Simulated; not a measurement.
Zinc-blende HgTe, relaxed (plane waves) with several density functionals, some with dispersion corrections or nonlocal correlation. Each gives its own volume and its own bulk modulus:

```
level          V0 (Å³/atom)  bulk modulus B0 (GPa)   ln V0   ln B0
-------------  ------------  ---------------------  ------  ------
PBEsol-D3(BJ)        33.207                  47.70  3.5028  3.8649
PBEsol               34.475                  42.11  3.5402  3.7403
r²SCAN+rVV10         34.740                  43.31  3.5479  3.7684
r²SCAN-D4            35.025                  41.92  3.5561  3.7358
PBE                  36.768                  34.19  3.6046  3.5319
rVV10                37.010                  36.17  3.6112  3.5882
```

**Question.** Fit a straight line to ln B0 against ln V0. What does it predict for LDA, whose volume is 33.302 Å³/atom?

**Answer.** With x = ln V0 and y = ln B0: means 3.56047 and 3.70492; Σ(Δx Δy) = -0.02443, Σ(Δx²) = 0.008435, so the slope is -2.90. At x = 3.5056 the line gives y = 3.70492 + (-2.90) × (3.5056 − 3.56047) = 3.8640, or 47.66 GPa. The run with LDA gives 47.45 GPa, -0.4 % from the line. The rows used scatter about it by up to 4.4 %, while the largest value lies 40 % above the smallest. For comparison, PBE's own equation of state has B′ = 5.2, the slope −d ln B/d ln V at a fixed functional; the two needn't agree, since functionals also differ at one volume.

Measured: 42.3 GPa (measured, temperature not stated, no zero-point or thermal correction; as tabulated in Toher et al. (2017), arXiv:1611.05714).

The program's density-functional and Hartree–Fock values are scalar-relativistic unless marked +SOC, with PAW data made under PBE.

The program is an electronic-structure code.
